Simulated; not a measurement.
**SiC (singlet): wave-function methods side by side at distance Si1–C2 = 1.972 Å, cc-pVDZ**

Aim: climb from Hartree-Fock through coupled cluster and multireference methods for SiC (singlet) at one geometry and basis, and see what each rung misses.

Program: an electronic-structure code, Gaussian basis. Level of theory: cc-pVDZ, core rule «outside noble gas», up to 6 orbitals frozen. These are calculated values, not measurements.

The runs, in order: UHF; CCSD(T) on RHF; CCSD(T) on UHF; BCCD(T) on RHF; CISD; CCSDT(Q) on RHF; CCSDT(Q) on UHF; CCSDTQ on RHF; CASSCF and MRCISD+Q, 2 electrons in 2 orbitals; CASSCF and NEVPT2, 2 electrons in 2 orbitals; CASSCF and MRCISD+Q, 8 electrons in 8 orbitals; CASSCF and NEVPT2, 8 electrons in 8 orbitals.

31 further runs of the same task are left out: 4 for a known fault of the program, 1 for a mislabelled method, 17 that didn't finish, 9 set aside as unsound or not needed.

## (1) What is computed

The geometry derives from a PBE0/def2-TZVP stationary point (not a proven minimum). One bond is set to the value named and the two fragments are kept rigid.

2 atoms, charge 0, spin multiplicity 1.

Atoms are counted from 1 here; the program's logs count them from 0.

Bond lengths: Si1–C2 1.972 Å.

In the tables R marks a restricted determinant and U an unrestricted one; 'pair' is the active space of 2 electrons in 2 orbitals; 'valence' is the active space of 8 electrons in 8 orbitals; energies count from the table's Hartree-Fock row.

## (2) UHF

Contents of in.yaml:

```yaml
crystal:
  periodic: [false, false, false]
  atoms:
    - {symbol: Si, position_ang: [0.000000, 0.000000, 0.000000]}
    - {symbol: C, position_ang: [0.000000, 0.000000, 1.972000]}
basis:
  gaussian: {orbitals: cc-pVDZ}
magnetization: {spin_polarized: true, initial_magnetization: 0}
hamiltonian: {xc: hf}
output: {orbitals: {seedname: orbitals}}
```

On the command line:

```sh
$ dft run in.yaml --threads 1 --pin off --events-out ev --progress --plain --max-ram 2393MiB
```

The program printed:

```text
Functional definition: HF
  name "HF"
  cite "Fock, Z. Phys. 61, 126 (1930) doi:10.1007/BF01340294"
  parent pbe
  exchange = exact_x
  correlation = 0
318 factors; integrals over basis functions are off by at most 9.2e-4 eV
mean field evaluation 1: about -8882.4990 eV, gradient 1.1e1 eV
mean field evaluation 2: about -8882.5010 eV, gradient 1.1e1 eV
mean field evaluation 4: about -8883.6030 eV, gradient 1.4e0 eV
mean field evaluation 8: about -8883.6722 eV, gradient 6.6e-2 eV
mean field evaluation 16: about -8883.9596 eV, gradient 1.9e0 eV
mean field evaluation 32: about -8885.2487 eV, gradient 7.2e0 eV
mean field evaluation 64: about -8885.3510 eV, gradient 8.9e0 eV
mean field evaluation 96: about -8886.7719 eV, gradient 2.6e0 eV
mean field evaluation 128: about -8886.9560 eV, gradient 3.7e-1 eV
mean field evaluation 160: about -8886.2901 eV, gradient 6.3e-1 eV
mean field evaluation 192: about -8886.6520 eV, gradient 2.8e0 eV
mean field evaluation 224: about -8886.4272 eV, gradient 2.3e0 eV
mean field evaluation 256: about -8886.5283 eV, gradient 2.4e-1 eV
mean field evaluation 288: about -8885.2071 eV, gradient 6.2e0 eV
mean field evaluation 320: about -8886.6487 eV, gradient 9.6e-5 eV
mean field evaluation 352: about -8886.5742 eV, gradient 1.9e0 eV
mean field -8887.04608843 eV, -326.5929198936 hartree, gradient 1.2e-5 eV, S^2 1.797269; 11 other end points of the search recorded, 0 dependent functions left out
reference -8887.04608843 eV, -326.5929198936 hartree; 10, 10 occupied and 22, 22 virtual orbitals, 318 factors
Total energy: -8887.04608843 eV, -326.5929198936 hartree
```

It took 1.1 s on 1 thread of Arm Neoverse V2, shared host.

From the report: ⟨S²⟩ of the determinant 1.797 (pure singlet: 0.00). The determinant is far from a pure spin state, so its energy mixes those of several spin states (harmless only where they are near-degenerate, as at dissociation).

The unrestricted solution breaks the spin symmetry, so the restricted determinant is unstable here.

## (3) CCSD(T) on RHF

Contents of in.yaml:

```yaml
crystal:
  periodic: [false, false, false]
  atoms:
    - {symbol: Si, position_ang: [0.000000, 0.000000, 0.000000]}
    - {symbol: C, position_ang: [0.000000, 0.000000, 1.972000]}
basis:
  gaussian: {orbitals: cc-pVDZ}
magnetization: {spin_polarized: false}
correlation: {method: ccsd_t, electrons: outside_noble_gas}
```

Same command.

The program printed, shortened:

```text
Functional definition: HF
  name "HF"
  cite "Fock, Z. Phys. 61, 126 (1930) doi:10.1007/BF01340294"
  parent pbe
[...]
318 factors; integrals over basis functions are off by at most 9.2e-4 eV
[...]
mean field -8885.60756744 eV, -326.5400552224 hartree, gradient 9.0e-7 eV, S^2 0.000000; 10 other end points of the search recorded, 0 dependent functions left out; unrestricted orbitals would lower it
[...]
determinant -8885.60756744 eV, -326.5400552224 hartree, with singles and doubles -8891.41532742 eV, -326.7534864650 hartree
determinant -8883.67235919 eV, -326.4689376310 hartree, with singles and doubles -8890.86335777 eV, -326.7332019544 hartree
[...]
unrestricted determinant -8887.04608843 eV, -326.5929198936 hartree, S^2 1.7973
6 core orbitals not correlated: weight in the atoms' cores, before any rotation towards them, 1.000 or more for the frozen orbitals, at most 0.000 for the correlated occupied ones
reference -8885.60756744 eV, -326.5400552224 hartree; 4, 4 occupied and 22, 22 virtual orbitals, 318 factors
second order -4.76325410 eV of doubles, -0.00000000 eV of singles
cycle   1  -5.80746393 eV  change    3.0e-4 eV  update   3.6e-3
[...]
cycle  10  -5.80989343 eV  change   -1.3e-6 eV  update   3.2e-6
perturbative correction -0.30745419 eV, -0.0112987332 hartree
Total energy: -8891.72491506 eV, -326.7648636010 hartree
```

It took 1.6 s on 1 thread of Arm Neoverse V2, shared host.

From the report: correlation -6.1173 eV; T1 0.022; largest double amplitude 0.21.

## (4) CCSD(T) on UHF

in.yaml, as its differences from that of step 3:

```diff
@@ -7,3 +7,3 @@
   gaussian: {orbitals: cc-pVDZ}
-magnetization: {spin_polarized: false}
+magnetization: {spin_polarized: true, initial_magnetization: 0}
 correlation: {method: ccsd_t, electrons: outside_noble_gas}
```

Same command.

The program printed, shortened:

```text
Functional definition: HF
  name "HF"
  cite "Fock, Z. Phys. 61, 126 (1930) doi:10.1007/BF01340294"
  parent pbe
[...]
318 factors; integrals over basis functions are off by at most 9.2e-4 eV
[...]
mean field -8887.04608843 eV, -326.5929198936 hartree, gradient 2.1e-6 eV, S^2 1.797269; 36 other end points of the search recorded, 0 dependent functions left out
determinant -8887.04608843 eV, -326.5929198936 hartree, with singles and doubles -8891.74441940 eV, -326.7655803720 hartree
determinant -8886.88116798 eV, -326.5868591789 hartree, with singles and doubles -8891.75434788 eV, -326.7659452370 hartree
determinant -8886.82809910 eV, -326.5849089335 hartree, with singles and doubles -8891.74478484 eV, -326.7655938019 hartree
determinant -8886.74273574 eV, -326.5817718878 hartree, with singles and doubles -8891.71573705 eV, -326.7645263153 hartree
[...]
determinant -8886.53001443 eV, -326.5739545241 hartree, with singles and doubles -8891.82492455 eV, -326.7685388818 hartree
determinant -8886.10697960 eV, -326.5584082806 hartree, with singles and doubles -8891.82230918 eV, -326.7684427687 hartree
6 core orbitals not correlated: weight in the atoms' cores, before any rotation towards them, 1.000 or more for the frozen orbitals, at most 0.000 for the correlated occupied ones
reference -8886.10697964 eV, -326.5584082820 hartree; 4, 4 occupied and 22, 22 virtual orbitals, 318 factors
second order -4.70969195 eV of doubles, -0.00000000 eV of singles
cycle   1  -5.71539753 eV  change   -6.8e-5 eV  update   1.0e-4
[...]
cycle   6  -5.71532543 eV  change    1.2e-6 eV  update   2.7e-6
perturbative correction -0.43297994 eV, -0.0159117192 hartree
WARN: the results are in doubt because among natural orbitals full CI differs from the method by +0.699 eV
Total energy: -8892.25528500 eV, -326.7843543368 hartree
In doubt: among natural orbitals full CI differs from the method by +0.699 eV
```

Wall time 8 s (1 thread of Arm Neoverse V2, shared host).

From the report: ⟨S²⟩ of the determinant 1.044 (pure singlet: 0.00); correlation -6.1483 eV; T1 0.055; largest double amplitude 0.20. The determinant is far from a pure spin state, so its energy mixes those of several spin states (harmless only where they are near-degenerate, as at dissociation). Mind the lines of doubt at the end of the log.

## (5) BCCD(T) on RHF

Contents of in.yaml:

```yaml
crystal:
  periodic: [false, false, false]
  atoms:
    - {symbol: Si, position_ang: [0.000000, 0.000000, 0.000000]}
    - {symbol: C, position_ang: [0.000000, 0.000000, 1.972000]}
basis:
  gaussian: {orbitals: cc-pVDZ}
magnetization: {spin_polarized: false}
correlation: {method: bccd_t, electrons: outside_noble_gas}
```

The command is unchanged.

The program printed, shortened:

```text
Functional definition: HF
  name "HF"
  cite "Fock, Z. Phys. 61, 126 (1930) doi:10.1007/BF01340294"
  parent pbe
[...]
318 factors; integrals over basis functions are off by at most 9.2e-4 eV
[...]
mean field -8885.60756744 eV, -326.5400552224 hartree, gradient 9.0e-7 eV, S^2 0.000000; 10 other end points of the search recorded, 0 dependent functions left out; unrestricted orbitals would lower it
[...]
determinant -8885.60756744 eV, -326.5400552224 hartree, with singles and doubles -8891.41532742 eV, -326.7534864650 hartree
determinant -8883.67235919 eV, -326.4689376310 hartree, with singles and doubles -8890.86335777 eV, -326.7332019544 hartree
[...]
unrestricted determinant -8887.04608843 eV, -326.5929198936 hartree, S^2 1.7973
6 core orbitals not correlated: weight in the atoms' cores, before any rotation towards them, 1.000 or more for the frozen orbitals, at most 0.000 for the correlated occupied ones
reference -8885.60756744 eV, -326.5400552224 hartree; 4, 4 occupied and 22, 22 virtual orbitals, 318 factors
second order -4.76325410 eV of doubles, -0.00000000 eV of singles
cycle   1  -5.78215301 eV  change    2.6e-2 eV  update   7.3e-3
[...]
cycle  11  -5.78825865 eV  change    5.1e-6 eV  update   6.1e-6
perturbative correction -0.32699810 eV, -0.0120169587 hartree
Total energy: -8891.72282419 eV, -326.7647867629 hartree
```

Wall time 1.6 s (1 thread of Arm Neoverse V2, shared host).

From the report: correlation -6.1153 eV; largest double amplitude 0.21.

## (6) CISD

Contents of in.yaml:

```yaml
crystal:
  periodic: [false, false, false]
  atoms:
    - {symbol: Si, position_ang: [0.000000, 0.000000, 0.000000]}
    - {symbol: C, position_ang: [0.000000, 0.000000, 1.972000]}
basis:
  gaussian: {orbitals: cc-pVDZ}
correlation: {active_space: {ras: {orbitals: [4, 0, 22], electrons: 8, max_holes: 2, max_particles: 2}, fixed_orbitals: true}}
```

Launched as before.

The program printed:

```text
Functional definition: HF
  name "HF"
  cite "Fock, Z. Phys. 61, 126 (1930) doi:10.1007/BF01340294"
  parent pbe
  exchange = exact_x
  correlation = 0
318 factors; integrals over basis functions are off by at most 9.2e-4 eV
mean field evaluation 1: about -8882.4990 eV, gradient 1.5e1 eV
mean field evaluation 2: about -8882.5010 eV, gradient 1.5e1 eV
mean field evaluation 4: about -8883.6030 eV, gradient 2.0e0 eV
mean field evaluation 8: about -8883.6722 eV, gradient 9.3e-2 eV
mean field evaluation 16: about -8885.2361 eV, gradient 7.6e0 eV
mean field evaluation 32: about -8875.0331 eV, gradient 1.9e1 eV
mean field evaluation 64: about -8878.3618 eV, gradient 1.2e1 eV
mean field evaluation 96: about -8883.3941 eV, gradient 8.1e0 eV
mean field evaluation 128: about -8883.6724 eV, gradient 3.8e-5 eV
mean field -8885.60756744 eV, -326.5400552224 hartree, gradient 9.0e-7 eV, S^2 0.000000; 10 other end points of the search recorded, 0 dependent functions left out
reference -8885.60756744 eV, -326.5400552224 hartree; 10, 10 occupied and 22, 22 virtual orbitals, 318 factors
state -8890.89229329 eV, -326.7342653153 hartree
Total energy: -8890.89229329 eV, -326.7342653153 hartree
```

Run time: 0.9 s. Hardware: 1 thread of Arm Neoverse V2, shared host.

From the report: 2,923 determinants.

## (7) CCSDT(Q) on RHF

Contents of in.yaml:

```yaml
crystal:
  periodic: [false, false, false]
  atoms:
    - {symbol: Si, position_ang: [0.000000, 0.000000, 0.000000]}
    - {symbol: C, position_ang: [0.000000, 0.000000, 1.972000]}
basis:
  gaussian: {orbitals: cc-pVDZ}
magnetization: {spin_polarized: false}
correlation: {method: ccsdt_q, electrons: outside_noble_gas}
```

Launched as before.

The program printed, shortened:

```text
Functional definition: HF
  name "HF"
  cite "Fock, Z. Phys. 61, 126 (1930) doi:10.1007/BF01340294"
  parent pbe
[...]
584 factors; integrals over basis functions are off by at most 1.1e-7 eV
[...]
mean field -8885.60758530 eV, -326.5400558785 hartree, gradient 8.9e-7 eV, S^2 0.000000; 10 other end points of the search recorded, 0 dependent functions left out; unrestricted orbitals would lower it
determinant -8885.60758530 eV, -326.5400558785 hartree, with singles and doubles -8891.41536846 eV, -326.7534879731 hartree
determinant -8883.67238284 eV, -326.4689385001 hartree, with singles and doubles -8890.86339214 eV, -326.7332032174 hartree
[...]
unrestricted determinant -8887.04611767 eV, -326.5929209683 hartree, S^2 1.7973
6 core orbitals not correlated: weight in the atoms' cores, before any rotation towards them, 1.000 or more for the frozen orbitals, at most 0.000 for the correlated occupied ones
reference -8885.60758530 eV, -326.5400558785 hartree; 4, 4 occupied and 22, 22 virtual orbitals, 584 factors
second order -4.76329811 eV of doubles, -0.00000000 eV of singles
cycle   1  -5.32669307 eV  change   -5.6e-1 eV  update   1.1e-1
[...]
cycle  41  -6.17802261 eV  change   -3.1e-7 eV  update   3.6e-7
perturbative correction -0.06179872 eV, -0.0022710611 hartree
Total energy: -8891.84740662 eV, -326.7693650828 hartree
```

It took 3.2 s on 1 thread of Arm Neoverse V2, shared host.

From the report: correlation -6.2398 eV; T1 0.022; largest double amplitude 0.23.

## (8) CCSDT(Q) on UHF

in.yaml, as its differences from that of step 7:

```diff
@@ -7,3 +7,3 @@
   gaussian: {orbitals: cc-pVDZ}
-magnetization: {spin_polarized: false}
+magnetization: {spin_polarized: true, initial_magnetization: 0}
 correlation: {method: ccsdt_q, electrons: outside_noble_gas}
```

Same command.

The program printed, shortened:

```text
Functional definition: HF
  name "HF"
  cite "Fock, Z. Phys. 61, 126 (1930) doi:10.1007/BF01340294"
  parent pbe
[...]
584 factors; integrals over basis functions are off by at most 1.1e-7 eV
[...]
mean field -8887.04611767 eV, -326.5929209683 hartree, gradient 5.7e-6 eV, S^2 1.797271; 39 other end points of the search recorded, 0 dependent functions left out
determinant -8887.04611767 eV, -326.5929209683 hartree, with singles and doubles -8891.74445696 eV, -326.7655817524 hartree
determinant -8886.88119657 eV, -326.5868602296 hartree, with singles and doubles -8891.75439144 eV, -326.7659468379 hartree
determinant -8886.82813015 eV, -326.5849100744 hartree, with singles and doubles -8891.74482326 eV, -326.7655952138 hartree
determinant -8886.74276684 eV, -326.5817730308 hartree, with singles and doubles -8891.71577864 eV, -326.7645278437 hartree
[...]
determinant -8886.53004858 eV, -326.5739557790 hartree, with singles and doubles -8891.82497156 eV, -326.7685406095 hartree
determinant -8886.10700886 eV, -326.5584093561 hartree, with singles and doubles -8891.82234701 eV, -326.7684441591 hartree
6 core orbitals not correlated: weight in the atoms' cores, before any rotation towards them, 1.000 or more for the frozen orbitals, at most 0.000 for the correlated occupied ones
reference -8886.10700891 eV, -326.5584093578 hartree; 4, 4 occupied and 22, 22 virtual orbitals, 584 factors
second order -4.70971630 eV of doubles, -0.00000000 eV of singles
cycle   1  -5.10519440 eV  change   -4.0e-1 eV  update   1.4e-1
[...]
cycle   7  -6.42124048 eV  change    2.4e-7 eV  update   4.8e-8
perturbative correction -0.16516337 eV, -0.0060696418 hartree
WARN: the results are in doubt because among natural orbitals full CI differs from the method by +1.049 eV
Total energy: -8892.69341276 eV, -326.8004552348 hartree
In doubt: among natural orbitals full CI differs from the method by +1.049 eV
```

Wall time 27 s (1 thread of Arm Neoverse V2, shared host).

From the report: ⟨S²⟩ of the determinant 1.044 (pure singlet: 0.00); correlation -6.5864 eV; T1 0.046; largest double amplitude 0.51. The determinant is far from a pure spin state, so its energy mixes those of several spin states (harmless only where they are near-degenerate, as at dissociation). Mind the lines of doubt at the end of the log.

(Part 1 of 2 ends here.)
